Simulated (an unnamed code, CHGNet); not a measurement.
Zinc-blende GaAs: properties by level of theory

Reference values: elastic constant C11 119 GPa (measured, temperature not stated, not corrected to a static lattice; as tabulated in Bastos et al. (2018), arXiv:1801.07526); elastic constant C44 60 GPa (measured, temperature not stated, not corrected to a static lattice; as tabulated in Råsander and Moram (2015), arXiv:1505.02379).

```json
[
 {"level (code)": "CHGNet 0.3.0", "elastic constant C11 (GPa)": "24.3", "elastic constant C44 (GPa)": "8.50", "polycrystal shear modulus (GPa)": "(withheld)"},
 {"level (code)": "PBEsol (unnamed code)", "elastic constant C11 (GPa)": "(withheld)", "elastic constant C44 (GPa)": "55.0", "polycrystal shear modulus (GPa)": "(withheld)"},
 {"level (code)": "PBE-D3(BJ) (unnamed code)", "elastic constant C11 (GPa)": "107", "elastic constant C44 (GPa)": "54.7", "polycrystal shear modulus (GPa)": "42.6"},
 {"level (code)": "LC-ωPBE (unnamed code)", "elastic constant C11 (GPa)": "148", "elastic constant C44 (GPa)": "73.4", "polycrystal shear modulus (GPa)": "58.1"},
 {"level (code)": "r²SCANh (unnamed code)", "elastic constant C11 (GPa)": "122", "elastic constant C44 (GPa)": "62.5", "polycrystal shear modulus (GPa)": "(withheld)"}
]
```

**Question.** Complete the blanks.

**Answer.** 
- CHGNet 0.3.0, polycrystal shear modulus (GPa): 7.61
- PBEsol (unnamed code), elastic constant C11 (GPa): 110
- PBEsol (unnamed code), polycrystal shear modulus (GPa): 43.3
- r²SCANh (unnamed code), polycrystal shear modulus (GPa): 49.5

Differences from the reference values (errors of the level alone only where the reference is corrected to a static lattice):

| level | elastic constant C11 (%) | elastic constant C44 (%) |
|---|---|---|
| CHGNet 0.3.0 | -80 | -86 |
| PBEsol | -7.6 | -8.3 |
| PBE-D3(BJ) | -10.1 | -8.8 |
| LC-ωPBE | +24 | +22 |
| r²SCANh | +2.5 | +4.2 |

Nearest: elastic constant C11, not ranked (reference at room or unstated temperature); elastic constant C44, not ranked (reference at room or unstated temperature).

CHGNet 0.3.0 is a machine-learned potential trained on DFT data. Its elastic constants here are far below those of every DFT level shown: it makes this crystal much too soft.

Caveats: the dispersion coefficients are held fixed in the derivatives (PBE-D3(BJ)). The unnamed code's density-functional and Hartree–Fock values are scalar-relativistic unless marked +SOC, with PAW data made under PBE.

Unless a cell is named, each level is at its own relaxed cell (CHGNet 0.3.0 23.67, PBEsol 22.65, PBE-D3(BJ) 22.85, LC-ωPBE 21.64, r²SCANh 22.60 Å³/atom).

Differences are worked out from the printed values.

Static lattice: no zero-point or thermal effects.
